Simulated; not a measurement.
# AlNH2 (triplet): PBE, r2SCAN, PBE0, B3LYP, wB97M-V, B2PLYP over vertical spin and charge gaps, cc-pVTZ

Aim: run AlNH2 (triplet) with these functionals over vertical spin and charge gaps, and hold them against the top wave-function level at the same points.

The runs use an electronic-structure code, Gaussian basis; cc-pVTZ, all electrons in the functionals, frozen cores in the correlation of double hybrids and RPA.

Plan: PBE, r2SCAN, PBE0, B3LYP, wB97M-V, B2PLYP, at charge 0, triplet; charge 0, singlet; charge 0, quintet; charge 1, doublet; charge 1, quartet.

16 further runs of the same task are left out: 10 for a known fault of the program, 6 set aside as unsound or not needed.

## 1. The system

The geometry is a PBE0/def2-TZVP stationary point (not a proven minimum).

4 atoms, charge 0, spin multiplicity 3.

Atoms are counted from 1 here; the program's logs count them from 0.

Bond lengths: Al1–N2 1.771 Å, N2–H3 1.007 Å, N2–H4 1.007 Å. Angles: Al1–N2–H3 124.1°, Al1–N2–H4 124.1°, H3–N2–H4 111.7°.

Geometry (Å):

```xyz
4
AlH2N
Al    0.0000    0.0000    0.6865
N     0.0000    0.0000   -1.0849
H     0.0000    0.8334   -1.6498
H     0.0000   -0.8334   -1.6498
```

No dispersion term is added; wB97M-V holds VV10 nonlocal correlation. B3LYP takes the VWN-RPA correlation.

The geometry shown and the zero of energy belong to the point charge 0, triplet. The yardstick, UCCSDT(Q), and other wave-function levels (R restricted, U unrestricted, valence and pair active spaces) come from earlier runs.

## 2. PBE, charge 0, triplet

The input, in.yaml:

```yaml
crystal:
  periodic: [false, false, false]
  atoms:
    - {symbol: Al, position_ang: [0.000000, 0.000000, 0.686473]}
    - {symbol: N, position_ang: [0.000000, 0.000000, -1.084932]}
    - {symbol: H, position_ang: [0.000000, 0.833405, -1.649784]}
    - {symbol: H, position_ang: [0.000000, -0.833405, -1.649784]}
basis:
  gaussian: {orbitals: cc-pVTZ}
magnetization: {spin_polarized: true, initial_magnetization: 2}
hamiltonian: {xc: {name: PBE}}
output: {orbitals: {seedname: orbitals}}
```

The run is started by

```sh
$ dft run in.yaml --threads 2 --pin off --events-out ev --progress --plain --max-ram 16896MiB --backend cuda --devices 0, --max-vram 18GiB
```

Standard output, shortened:

```text
Functional definition: PBE
  name "PBE"
  cite "Perdew, Burke & Ernzerhof, Phys. Rev. Lett. 77, 3865 (1996) doi:10.1103/PhysRevLett.77.3865"
  parent pbe
[...]
568 factors; their error is unknown
[...]
mean field -8112.52640103 eV, -298.1298463698 hartree, gradient 3.3e-6 eV, S^2 2.004272; 10 other end points of the search recorded, 0 dependent functions left out
reference -8112.52643408 eV, -298.1298475844 hartree; 12, 10 occupied and 80, 82 virtual orbitals, 568 factors
Total energy: -8112.52643408 eV, -298.1298475844 hartree
```

Run time: 2.8 s. Hardware: 1 × H100 (card shared with other runs) with 2 threads of AMD EPYC 7R13, shared host; peak host memory 0.79 GiB.

From the report: ⟨S²⟩ of the determinant 2.004 (pure triplet: 2.00).

## 3. PBE, charge 0, singlet

in.yaml: that of step 2 with these lines changed.

```diff
@@ -9,3 +9,3 @@
   gaussian: {orbitals: cc-pVTZ}
-magnetization: {spin_polarized: true, initial_magnetization: 2}
+magnetization: {spin_polarized: true, initial_magnetization: 0}
 hamiltonian: {xc: {name: PBE}}
```

The run is started by

```sh
$ dft run in.yaml --threads 1 --pin off --events-out ev --progress --plain --max-ram 2816MiB --backend cpu
```

Standard output, shortened:

```text
Functional definition: PBE
  name "PBE"
  cite "Perdew, Burke & Ernzerhof, Phys. Rev. Lett. 77, 3865 (1996) doi:10.1103/PhysRevLett.77.3865"
  parent pbe
[...]
568 factors; their error is unknown
[...]
mean field -8114.92476092 eV, -298.2179844702 hartree, gradient 4.8e-5 eV, S^2 0.000000; 1 other end points of the search recorded, 0 dependent functions left out
reference -8114.92478998 eV, -298.2179855383 hartree; 11, 11 occupied and 81, 81 virtual orbitals, 568 factors
Total energy: -8114.92478998 eV, -298.2179855383 hartree
```

Wall time 1.4 s (1 thread of AMD EPYC 7R13, shared host).

From the report: ⟨S²⟩ of the determinant 0.000 (pure singlet: 0.00).

From charge 0, triplet: -2.398 eV.

## 4. PBE, charge 0, quintet

in.yaml: that of step 3 with these lines changed.

```diff
@@ -9,3 +9,3 @@
   gaussian: {orbitals: cc-pVTZ}
-magnetization: {spin_polarized: true, initial_magnetization: 0}
+magnetization: {spin_polarized: true, initial_magnetization: 4}
 hamiltonian: {xc: {name: PBE}}
```

The run is started by

```sh
$ dft run in.yaml --threads 2 --pin off --events-out ev --progress --plain --max-ram 16896MiB --backend cuda --devices 0, --max-vram 18GiB
```

Standard output, shortened:

```text
Functional definition: PBE
  name "PBE"
  cite "Perdew, Burke & Ernzerhof, Phys. Rev. Lett. 77, 3865 (1996) doi:10.1103/PhysRevLett.77.3865"
  parent pbe
[...]
568 factors; their error is unknown
[...]
mean field -8107.76958416 eV, -297.9550365744 hartree, gradient 1.4e-5 eV, S^2 6.002552; 6 other end points of the search recorded, 0 dependent functions left out
reference -8107.76961857 eV, -297.9550378390 hartree; 13, 9 occupied and 79, 83 virtual orbitals, 568 factors
Total energy: -8107.76961857 eV, -297.9550378390 hartree
```

Wall time 1.9 s (1 × H100 (card shared with other runs) with 2 threads of AMD EPYC 7R13, shared host); peak host memory 0.79 GiB.

From the report: ⟨S²⟩ of the determinant 6.003 (pure quintet: 6.00).

From charge 0, triplet: +4.757 eV.

## 5. PBE, charge 1, doublet

in.yaml: that of step 4 with these lines changed.

```diff
@@ -9,3 +9,4 @@
   gaussian: {orbitals: cc-pVTZ}
-magnetization: {spin_polarized: true, initial_magnetization: 4}
+total_charge: 1
+magnetization: {spin_polarized: true, initial_magnetization: 1}
 hamiltonian: {xc: {name: PBE}}
```

The command is unchanged.

Standard output, shortened:

```text
Functional definition: PBE
  name "PBE"
  cite "Perdew, Burke & Ernzerhof, Phys. Rev. Lett. 77, 3865 (1996) doi:10.1103/PhysRevLett.77.3865"
  parent pbe
[...]
568 factors; their error is unknown
[...]
mean field -8106.62631757 eV, -297.9130223020 hartree, gradient 4.1e-5 eV, S^2 0.753060; 4 other end points of the search recorded, 0 dependent functions left out
reference -8106.62635338 eV, -297.9130236179 hartree; 11, 10 occupied and 81, 82 virtual orbitals, 568 factors
Total energy: -8106.62635338 eV, -297.9130236179 hartree
```

Wall time 3.9 s (1 × H100 (card shared with other runs) with 2 threads of AMD EPYC 7R13, shared host); peak host memory 0.79 GiB.

From the report: ⟨S²⟩ of the determinant 0.753 (pure doublet: 0.75).

From charge 0, triplet: +5.900 eV.

## 6. PBE, charge 1, quartet

in.yaml: that of step 5 with these lines changed.

```diff
@@ -10,3 +10,3 @@
 total_charge: 1
-magnetization: {spin_polarized: true, initial_magnetization: 1}
+magnetization: {spin_polarized: true, initial_magnetization: 3}
 hamiltonian: {xc: {name: PBE}}
```

Same command.

Standard output, shortened:

```text
Functional definition: PBE
  name "PBE"
  cite "Perdew, Burke & Ernzerhof, Phys. Rev. Lett. 77, 3865 (1996) doi:10.1103/PhysRevLett.77.3865"
  parent pbe
[...]
568 factors; their error is unknown
[...]
mean field -8102.41943245 eV, -297.7584221253 hartree, gradient 2.0e-5 eV, S^2 3.752341; 4 other end points of the search recorded, 0 dependent functions left out
reference -8102.41947033 eV, -297.7584235174 hartree; 12, 9 occupied and 80, 83 virtual orbitals, 568 factors
Total energy: -8102.41947033 eV, -297.7584235174 hartree
```

Wall time 4 s (1 × H100 (card shared with other runs) with 2 threads of AMD EPYC 7R13, shared host); peak host memory 0.79 GiB.

From the report: ⟨S²⟩ of the determinant 3.752 (pure quartet: 3.75).

From charge 0, triplet: +10.107 eV.

## 7. r2SCAN, charge 0, triplet

in.yaml: that of step 6 with these lines changed.

```diff
@@ -9,5 +9,3 @@
   gaussian: {orbitals: cc-pVTZ}
-total_charge: 1
-magnetization: {spin_polarized: true, initial_magnetization: 3}
-hamiltonian: {xc: {name: PBE}}
-output: {orbitals: {seedname: orbitals}}
+magnetization: {spin_polarized: true, initial_magnetization: 2}
+hamiltonian: {xc: {name: r2SCAN}}
```

The command is unchanged.

Standard output, shortened:

```text
Functional definition: r2SCAN
  name "r2SCAN"
  cite "Furness, Kaplan, Ning, Perdew & Sun, J. Phys. Chem. Lett. 11, 8208 (2020) doi:10.1021/acs.jpclett.0c02405"
  cite "Furness, Kaplan, Ning, Perdew & Sun, J. Phys. Chem. Lett. 11, 9248 (2020) doi:10.1021/acs.jpclett.0c03077"
  parent r2scan
[...]
568 factors; their error is unknown
[...]
mean field -8116.62704110 eV, -298.2805421131 hartree, gradient 1.3e-5 eV, S^2 2.005068; 3 other end points of the search recorded, 0 dependent functions left out
reference -8116.62705592 eV, -298.2805426577 hartree; 12, 10 occupied and 80, 82 virtual orbitals, 568 factors
Total energy: -8116.62705592 eV, -298.2805426577 hartree
```

Run time: 2.1 s. Hardware: 1 × H100 (card shared with other runs) with 2 threads of AMD EPYC 7R13, shared host; peak host memory 0.81 GiB.

From the report: ⟨S²⟩ of the determinant 2.005 (pure triplet: 2.00).

## 8. r2SCAN, charge 0, singlet

in.yaml: that of step 7 with these lines changed.

```diff
@@ -9,3 +9,3 @@
   gaussian: {orbitals: cc-pVTZ}
-magnetization: {spin_polarized: true, initial_magnetization: 2}
+magnetization: {spin_polarized: true, initial_magnetization: 0}
 hamiltonian: {xc: {name: r2SCAN}}
```

The run is started by

```sh
$ dft run in.yaml --threads 1 --pin off --events-out ev --progress --plain --max-ram 2816MiB --backend cpu
```

Standard output, shortened:

```text
Functional definition: r2SCAN
  name "r2SCAN"
  cite "Furness, Kaplan, Ning, Perdew & Sun, J. Phys. Chem. Lett. 11, 8208 (2020) doi:10.1021/acs.jpclett.0c02405"
  cite "Furness, Kaplan, Ning, Perdew & Sun, J. Phys. Chem. Lett. 11, 9248 (2020) doi:10.1021/acs.jpclett.0c03077"
  parent r2scan
[...]
568 factors; their error is unknown
[...]
mean field -8118.80580705 eV, -298.3606102849 hartree, gradient 1.8e-5 eV, S^2 0.000000; 2 other end points of the search recorded, 0 dependent functions left out
reference -8118.80581964 eV, -298.3606107475 hartree; 11, 11 occupied and 81, 81 virtual orbitals, 568 factors
Total energy: -8118.80581964 eV, -298.3606107475 hartree
```

Run time: 3 s. Hardware: 1 thread of AMD EPYC 7R13, shared host.

From the report: ⟨S²⟩ of the determinant 0.000 (pure singlet: 0.00).

From charge 0, triplet: -2.179 eV.

## 9. r2SCAN, charge 0, quintet

in.yaml: that of step 8 with these lines changed.

```diff
@@ -9,3 +9,4 @@
   gaussian: {orbitals: cc-pVTZ}
-magnetization: {spin_polarized: true, initial_magnetization: 0}
+magnetization: {spin_polarized: true, initial_magnetization: 4}
 hamiltonian: {xc: {name: r2SCAN}}
+output: {forces: true}
```

The run is started by

```sh
$ dft run in.yaml --threads 2 --pin off --events-out ev --progress --plain --max-ram 16896MiB --backend cuda --devices 0, --max-vram 18GiB
```

Standard output:

```text
Functional definition: r2SCAN
  name "r2SCAN"
  cite "Furness, Kaplan, Ning, Perdew & Sun, J. Phys. Chem. Lett. 11, 8208 (2020) doi:10.1021/acs.jpclett.0c02405"
  cite "Furness, Kaplan, Ning, Perdew & Sun, J. Phys. Chem. Lett. 11, 9248 (2020) doi:10.1021/acs.jpclett.0c03077"
  parent r2scan
  parameter k0 = 0.174
  parameter k1 = 0.065
  parameter a1 = 4.9479
  exchange = r2scan_x(k0 = k0, k1 = k1, a1 = a1)
  correlation = r2scan_c
568 factors; their error is unknown
mean field evaluation 1: about -8109.7082 eV, gradient 2.6e1 eV
mean field evaluation 2: about -8108.1738 eV, gradient 3.1e1 eV
mean field evaluation 4: about -8112.1909 eV, gradient 4.2e-1 eV
mean field evaluation 8: about -8112.1840 eV, gradient 3.8e-3 eV
mean field evaluation 16: about -8110.4125 eV, gradient 6.0e0 eV
mean field -8112.18395007 eV, -298.1172615294 hartree, gradient 7.1e-5 eV, S^2 6.004910; 3 other end points of the search recorded, 0 dependent functions left out
the calculation of the forces begins
reference -8112.18396377 eV, -298.1172620328 hartree; 13, 9 occupied and 79, 83 virtual orbitals, 568 factors
Total energy: -8112.18396377 eV, -298.1172620328 hartree
Atom 0 at     0.000000     0.000000     0.686473 Å, force    -0.000000    -0.000000     4.970963 eV/Å
Atom 1 at     0.000000     0.000000    -1.084932 Å, force     0.000000    -0.000000    -3.909748 eV/Å
Atom 2 at     0.000000     0.833405    -1.649784 Å, force    -0.000000     0.390901    -0.530607 eV/Å
Atom 3 at     0.000000    -0.833405    -1.649784 Å, force    -0.000000    -0.390901    -0.530607 eV/Å
Dipole moment:    -0.000000    -0.000000    -1.192543 e Å
```

Run time: 2.1 s. Hardware: 1 × H100 (card shared with other runs) with 2 threads of AMD EPYC 7R13, shared host; peak host memory 0.81 GiB.

From the report: ⟨S²⟩ of the determinant 6.005 (pure quintet: 6.00).

From charge 0, triplet: +4.443 eV.

## 10. r2SCAN, charge 1, doublet

in.yaml: that of step 9 with these lines changed.

```diff
@@ -9,4 +9,4 @@
   gaussian: {orbitals: cc-pVTZ}
-magnetization: {spin_polarized: true, initial_magnetization: 4}
+total_charge: 1
+magnetization: {spin_polarized: true, initial_magnetization: 1}
 hamiltonian: {xc: {name: r2SCAN}}
-output: {forces: true}
```

The command is unchanged.

Standard output, shortened:

```text
Functional definition: r2SCAN
  name "r2SCAN"
  cite "Furness, Kaplan, Ning, Perdew & Sun, J. Phys. Chem. Lett. 11, 8208 (2020) doi:10.1021/acs.jpclett.0c02405"
  cite "Furness, Kaplan, Ning, Perdew & Sun, J. Phys. Chem. Lett. 11, 9248 (2020) doi:10.1021/acs.jpclett.0c03077"
  parent r2scan
[...]
568 factors; their error is unknown
[...]
mean field -8110.64133907 eV, -298.0605716208 hartree, gradient 4.0e-5 eV, S^2 0.755273; 3 other end points of the search recorded, 0 dependent functions left out
reference -8110.64135410 eV, -298.0605721730 hartree; 11, 10 occupied and 81, 82 virtual orbitals, 568 factors
Total energy: -8110.64135410 eV, -298.0605721730 hartree
```

Run time: 4.7 s. Hardware: 1 × H100 (card shared with other runs) with 2 threads of AMD EPYC 7R13, shared host; peak host memory 0.81 GiB.

From the report: ⟨S²⟩ of the determinant 0.755 (pure doublet: 0.75).

From charge 0, triplet: +5.986 eV.

## 11. r2SCAN, charge 1, quartet

in.yaml: that of step 10 with these lines changed.

```diff
@@ -10,3 +10,4 @@
 total_charge: 1
-magnetization: {spin_polarized: true, initial_magnetization: 1}
+magnetization: {spin_polarized: true, initial_magnetization: 3}
 hamiltonian: {xc: {name: r2SCAN}}
+output: {forces: true}
```

Same command.

Standard output:

```text
Functional definition: r2SCAN
  name "r2SCAN"
  cite "Furness, Kaplan, Ning, Perdew & Sun, J. Phys. Chem. Lett. 11, 8208 (2020) doi:10.1021/acs.jpclett.0c02405"
  cite "Furness, Kaplan, Ning, Perdew & Sun, J. Phys. Chem. Lett. 11, 9248 (2020) doi:10.1021/acs.jpclett.0c03077"
  parent r2scan
  parameter k0 = 0.174
  parameter k1 = 0.065
  parameter a1 = 4.9479
  exchange = r2scan_x(k0 = k0, k1 = k1, a1 = a1)
  correlation = r2scan_c
568 factors; their error is unknown
mean field evaluation 1: about -8094.0329 eV, gradient 5.4e1 eV
mean field evaluation 2: about -8058.3157 eV, gradient 8.5e1 eV
mean field evaluation 4: about -8106.7461 eV, gradient 1.6e0 eV
mean field evaluation 8: about -8106.7588 eV, gradient 3.1e-2 eV
mean field evaluation 16: about -8106.7467 eV, gradient 1.6e-5 eV
mean field evaluation 32: about -8106.5199 eV, gradient 2.1e0 eV
mean field -8106.74666153 eV, -297.9174448611 hartree, gradient 1.6e-5 eV, S^2 3.754502; 4 other end points of the search recorded, 0 dependent functions left out
the calculation of the forces begins
reference -8106.74667665 eV, -297.9174454167 hartree; 12, 9 occupied and 80, 83 virtual orbitals, 568 factors
Total energy: -8106.74667665 eV, -297.9174454167 hartree
Atom 0 at     0.000000     0.000000     0.686473 Å, force    -0.000000    -0.000000     4.092264 eV/Å
Atom 1 at     0.000000     0.000000    -1.084932 Å, force     0.000000    -0.000000    -2.660092 eV/Å
Atom 2 at     0.000000     0.833405    -1.649784 Å, force    -0.000000     0.604017    -0.716086 eV/Å
Atom 3 at     0.000000    -0.833405    -1.649784 Å, force    -0.000000    -0.604017    -0.716086 eV/Å
Dipole moment:     0.000000     0.000000    -0.494453 e Å
```

It took 4.2 s on 1 × H100 (card shared with other runs) with 2 threads of AMD EPYC 7R13, shared host; peak host memory 0.82 GiB.

From the report: ⟨S²⟩ of the determinant 3.755 (pure quartet: 3.75).

From charge 0, triplet: +9.880 eV.

## 12. PBE0, charge 0, triplet

in.yaml: that of step 11 with these lines changed.

```diff
@@ -9,5 +9,4 @@
   gaussian: {orbitals: cc-pVTZ}
-total_charge: 1
-magnetization: {spin_polarized: true, initial_magnetization: 3}
-hamiltonian: {xc: {name: r2SCAN}}
-output: {forces: true}
+magnetization: {spin_polarized: true, initial_magnetization: 2}
+hamiltonian: {xc: {name: PBE0}}
+output: {orbitals: {seedname: orbitals}}
```

Launched as before.

Standard output, shortened:

```text
Functional definition: PBE0
  name "PBE0"
  cite "Adamo & Barone, J. Chem. Phys. 110, 6158 (1999) doi:10.1063/1.478522"
  cite "Perdew, Burke & Ernzerhof, Phys. Rev. Lett. 77, 3865 (1996) doi:10.1103/PhysRevLett.77.3865"
  parent pbe
[...]
583 factors; their error is unknown
[...]
mean field -8113.25315346 eV, -298.1565540292 hartree, gradient 2.5e-5 eV, S^2 2.003411; 1 other end points of the search recorded, 0 dependent functions left out
reference -8113.25317888 eV, -298.1565549633 hartree; 12, 10 occupied and 80, 82 virtual orbitals, 583 factors
Total energy: -8113.25317888 eV, -298.1565549633 hartree
```

It took 1.8 s on 1 × H100 (card shared with other runs) with 2 threads of AMD EPYC 7R13, shared host; peak host memory 0.8 GiB.

From the report: ⟨S²⟩ of the determinant 2.003 (pure triplet: 2.00).

## 13. PBE0, charge 0, singlet

in.yaml: that of step 12 with these lines changed.

```diff
@@ -9,3 +9,3 @@
   gaussian: {orbitals: cc-pVTZ}
-magnetization: {spin_polarized: true, initial_magnetization: 2}
+magnetization: {spin_polarized: true, initial_magnetization: 0}
 hamiltonian: {xc: {name: PBE0}}
```

The run is started by

```sh
$ dft run in.yaml --threads 1 --pin off --events-out ev --progress --plain --max-ram 2816MiB --backend cpu
```

Standard output, shortened:

```text
Functional definition: PBE0
  name "PBE0"
  cite "Adamo & Barone, J. Chem. Phys. 110, 6158 (1999) doi:10.1063/1.478522"
  cite "Perdew, Burke & Ernzerhof, Phys. Rev. Lett. 77, 3865 (1996) doi:10.1103/PhysRevLett.77.3865"
  parent pbe
[...]
583 factors; their error is unknown
[...]
mean field -8115.60073029 eV, -298.2428258866 hartree, gradient 3.0e-5 eV, S^2 0.000000; 1 other end points of the search recorded, 0 dependent functions left out
reference -8115.60075252 eV, -298.2428267034 hartree; 11, 11 occupied and 81, 81 virtual orbitals, 583 factors
Total energy: -8115.60075252 eV, -298.2428267034 hartree
```

Wall time 1.6 s (1 thread of AMD EPYC 7R13, shared host).

From the report: ⟨S²⟩ of the determinant 0.000 (pure singlet: 0.00).

From charge 0, triplet: -2.348 eV.

## 14. PBE0, charge 0, quintet

in.yaml: that of step 13 with these lines changed.

```diff
@@ -9,4 +9,4 @@
   gaussian: {orbitals: cc-pVTZ}
-magnetization: {spin_polarized: true, initial_magnetization: 0}
+magnetization: {spin_polarized: true, initial_magnetization: 4}
 hamiltonian: {xc: {name: PBE0}}
-output: {orbitals: {seedname: orbitals}}
+output: {forces: true, orbitals: {seedname: orbitals}}
```

The run is started by

```sh
$ dft run in.yaml --threads 2 --pin off --events-out ev --progress --plain --max-ram 16896MiB --backend cuda --devices 0, --max-vram 18GiB
```

Standard output, shortened:

```text
Functional definition: PBE0
  name "PBE0"
  cite "Adamo & Barone, J. Chem. Phys. 110, 6158 (1999) doi:10.1063/1.478522"
  cite "Perdew, Burke & Ernzerhof, Phys. Rev. Lett. 77, 3865 (1996) doi:10.1103/PhysRevLett.77.3865"
  parent pbe
[...]
583 factors; their error is unknown
[...]
mean field -8108.71656929 eV, -297.9898376359 hartree, gradient 4.7e-5 eV, S^2 6.003316; 1 other end points of the search recorded, 0 dependent functions left out
[...]
Total energy: -8108.71659534 eV, -297.9898385933 hartree
Atom 0 at     0.000000     0.000000     0.686473 Å, force    -0.000000    -0.000000     4.902110 eV/Å
Atom 1 at     0.000000     0.000000    -1.084932 Å, force     0.000000     0.000000    -3.952411 eV/Å
Atom 2 at     0.000000     0.833405    -1.649784 Å, force    -0.000000     0.377094    -0.474849 eV/Å
Atom 3 at     0.000000    -0.833405    -1.649784 Å, force    -0.000000    -0.377094    -0.474849 eV/Å
Dipole moment:    -0.000000     0.000000    -1.201293 e Å
```

Run time: 2.8 s. Hardware: 1 × H100 (card shared with other runs) with 2 threads of AMD EPYC 7R13, shared host; peak host memory 0.82 GiB.

From the report: ⟨S²⟩ of the determinant 6.003 (pure quintet: 6.00).

From charge 0, triplet: +4.537 eV.

## 15. PBE0, charge 1, doublet

in.yaml: that of step 14 with these lines changed.

```diff
@@ -9,4 +9,5 @@
   gaussian: {orbitals: cc-pVTZ}
-magnetization: {spin_polarized: true, initial_magnetization: 4}
+total_charge: 1
+magnetization: {spin_polarized: true, initial_magnetization: 1}
 hamiltonian: {xc: {name: PBE0}}
-output: {forces: true, orbitals: {seedname: orbitals}}
+output: {orbitals: {seedname: orbitals}}
```

The command is unchanged.

Standard output, shortened:

```text
Functional definition: PBE0
  name "PBE0"
  cite "Adamo & Barone, J. Chem. Phys. 110, 6158 (1999) doi:10.1063/1.478522"
  cite "Perdew, Burke & Ernzerhof, Phys. Rev. Lett. 77, 3865 (1996) doi:10.1103/PhysRevLett.77.3865"
  parent pbe
[...]
583 factors; their error is unknown
[...]
mean field -8107.30023968 eV, -297.9377884827 hartree, gradient 3.2e-5 eV, S^2 0.753075; 1 other end points of the search recorded, 0 dependent functions left out
reference -8107.30026624 eV, -297.9377894589 hartree; 11, 10 occupied and 81, 82 virtual orbitals, 583 factors
Total energy: -8107.30026624 eV, -297.9377894589 hartree
```

It took 3.4 s on 1 × H100 (card shared with other runs) with 2 threads of AMD EPYC 7R13, shared host; peak host memory 0.8 GiB.

From the report: ⟨S²⟩ of the determinant 0.753 (pure doublet: 0.75).

From charge 0, triplet: +5.953 eV.

[end of part 1 of 3]
